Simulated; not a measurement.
According to DFT-r²SCAN+D4 with PAW potentials, Nb in the bcc (W type) structure (Im-3m) relaxes to a = 3.297 Å.

Electronic character: metallic (no gap).

Measured, for comparison: a (Å) 3.294 [static lattice; 0 K; as given in Daniel Mejia-Rodriguez, S. B. Trickey, Physical review. B. (2018), arXiv:1807.09216] against 3.297. The calculation is for a static lattice.

The r²SCAN+D4 relaxation kept the symmetry of its start. No spin polarisation was allowed. The pairwise dispersion correction was not fitted to metals. Spin–orbit coupling is left out wherever it is not named.

Potentials: the later of the program's two PAW sets.
